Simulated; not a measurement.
Property card for LaAlO3

LaAlO3 (cubic perovskite, Pm-3m), a = b = c = 3.8124 Å, α = β = γ = 90.00°.

Space group Pm-3m (No. 221), cubic perovskite; conventional cell a = b = c = 3.8124 Å, α = β = γ = 90.00°.

Method: PBE (plane waves, PAW). Geometry: relaxed at this level of theory. Other levels are named where they apply.

Cell and energy:

```
Item                                                           Value
-----------------------------------------------------  -------------
Volume per atom                                             11.08 Å³
Density                                                   6.41 g/cm³
Formation energy from the elements (no fitted shifts)  -3.25 eV/atom
```

Electronic structure:

```
Item                                                                                                                           Value
-------------------------------------------------------------------------  ---------------------------------------------------------
Band gap                                                                                                          3.50 eV (indirect)
Valence-band maximum                                                                                                            at R
Conduction-band minimum                                                                                                         at Γ
Smallest direct gap on the standard path                                                                                     3.63 eV
Electron effective mass, band 1 of 2 at the edge                           0.71 along [100], 0.64 along [110], 0.59 along [111] (mₑ)
Electron effective mass, band 2 of 2 at the edge                           0.50 along [100], 0.54 along [110], 0.59 along [111] (mₑ)
Electron effective mass with spin–orbit coupling, band 1 of 2 at the edge  0.71 along [100], 0.64 along [110], 0.59 along [111] (mₑ)
Electron effective mass with spin–orbit coupling, band 2 of 2 at the edge  0.50 along [100], 0.53 along [110], 0.57 along [111] (mₑ)
HSE06 gap on the PBE cell                                                                                                    4.81 eV
Gap with spin–orbit coupling                                                                                                 3.49 eV
```

Mechanics:

```
Item                                                                           Value
--------------------------------------------  --------------------------------------
Bulk modulus (Birch–Murnaghan fit)                                           192 GPa
Pressure derivative B′                                                           4.3
Elastic constants (relaxed ions, GPa)                C11 = 327, C12 = 124, C44 = 151
Mechanical stability                          stable (all eigenvalues of C positive)
Hill bulk and shear moduli                                           192 and 128 GPa
Young's modulus                                                              315 GPa
Poisson's ratio                                                                 0.23
Debye temperature from the elastic constants                                   662 K
```

Dielectric response:

```
Quantity                                                                         Result
--------------------------------------------------------  -----------------------------
Electronic dielectric constant ε∞ (DFPT)                                           4.83
Static dielectric constant ε0 (ions relaxed, cell fixed)                           41.6
Born charges (a third of the trace)                       O -2.47, Al +2.93, La +4.49 e
```

Phonons:

```
Item                                                                     Result
--------------------------------------------------  ---------------------------
Highest zone-centre frequency (without LO–TO term)                     638 cm⁻¹
Zone-centre stability                                    no imaginary mode at Γ
Dynamical stability on the path                     unstable, down to 111i cm⁻¹
```

Charges:

```
Item                                  Result
-------------  -----------------------------
Bader charges  O -1.55, Al +2.55, La +2.08 e
```

Measured values beside these (the calculation is for a static lattice, so differences also hold thermal and zero-point effects unless the basis says static lattice):

```tsv
quantity	measured	PBE	basis and source
a (Å)	3.810	3.812	high temperature; as given in Fedwa El-Mellouhi, Edward N. Brothers, Melissa J. Lucero et al., Physical Review B (2013), arXiv:1211.6371
```

This is a known high-temperature phase of the composition, computed here at zero pressure and temperature. The cell was relaxed with PBE under the symmetry of its start. The references are the lowest solids computed at this level, not always the standard phases (solids in place of the gases). Scalar-relativistic: spin–orbit coupling is off unless named, which matters more the heavier the elements.

Potentials: the later of the program's two PAW sets.
